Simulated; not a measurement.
In DFT-r²SCAN with PAW potentials, AlN in the zinc blende structure (F-43m) relaxes to a = 4.370 Å. Al has 4 nearest neighbours from 1.89 Å (tetrahedral); N has 4 nearest neighbours from 1.89 Å (tetrahedral). Against the elements it lies at -1.60 eV/atom, with no fitted shifts.

It is gapped at this level: 3.93 eV (indirect). The valence maximum lies at Γ and the conduction minimum at X (3 equivalent valleys). HSE06 on the same cell gives 4.55 eV. The electron mass is 0.33, 0.33, 0.51 mₑ (principal values).

The bulk modulus is 210 GPa. The relaxed-ion elastic constants in GPa are C11 = 308, C12 = 162, C44 = 197. The elastic constants imply a Debye temperature near 962 K. Perturbation theory gives ε∞ = 4.26. Letting the ions move raises it to ε0 = 8.02. Born charges are Al +2.54, N -2.54 e. The phonon dispersion is stable (no imaginary branch). Without the LO–TO term the highest mode at Γ lies at 664 cm⁻¹. Bader charges are Al +2.48, N -2.48 e.

Measured, for comparison: gap (eV) 5.34 [temperature not stated; as given in Daiki Deguchi, Kazunori Sato, Hiori Kino et al., Japanese Journal of Applied Physics (2016), arXiv:1512.06930] against 3.93; HSE06 4.55. The calculation is for a static lattice.

The cell was relaxed with r²SCAN under the symmetry of its start. The references are the lowest solids computed at this level, not always the standard phases (solids in place of the gases).

Potentials: the earlier of the program's two PAW sets. The files were generated under PBE; for other functionals the program regenerates the frozen cores, and for LDA and PBEsol the local potential too.
